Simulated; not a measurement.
Rb, first-principles data

Rb:
```cif
data_Rb2
_chemical_formula_sum 'Rb2'
_space_group_name_H-M_alt 'Im-3m'
_space_group_IT_number 229
_space_group_name_Hall '-I 4 2 3'
_cell_length_a 5.72268
_cell_length_b 5.72268
_cell_length_c 5.72268
_cell_angle_alpha 90.000
_cell_angle_beta 90.000
_cell_angle_gamma 90.000
loop_
_atom_site_label
_atom_site_type_symbol
_atom_site_symmetry_multiplicity
_atom_site_Wyckoff_symbol
_atom_site_fract_x
_atom_site_fract_y
_atom_site_fract_z
_atom_site_occupancy
Rb1 Rb 2 a 0.00000 0.00000 0.00000 1
```
(The calculation used a cell of 1 atom; values per cell refer to that cell.)

Space group Im-3m (No. 229), bcc (W type); conventional cell a = 5.7227 Å, b = 5.7227 Å, c = 5.7227 Å, α = 90.00°, β = 90.00°, γ = 90.00°.

Method: r²SCAN+D4 in a plane-wave PAW code. Structure relaxed to zero pressure with the same functional. Other levels are named where they apply.

Cell and energy:

- Volume per atom: 93.71 Å³
- Density: 1.51 g/cm³

Electronic structure:

- Electronic character = metallic (no gap)
- Density of states at the Fermi level = 0.85 states/eV per atom (mean over ±0.08 eV)

Measured values beside these (the calculation is for a static lattice, so differences also hold thermal and zero-point effects unless the basis says static lattice):

| quantity | measured | r²SCAN+D4 | basis and source |
|---|---|---|---|
| a (Å) | 5.576 | 5.723 | static lattice; 0 K; as given in Gábor I. Csonka, John P. Perdew, Adrienn Ruzsinszky et al., Physical Review B (2009), arXiv:0903.4037 |

The r²SCAN+D4 relaxation kept the symmetry of its start. The pairwise dispersion correction was not fitted to metals. Scalar-relativistic: spin–orbit coupling is off unless named, which matters more the heavier the elements.

Potentials: the later of the program's two PAW sets.
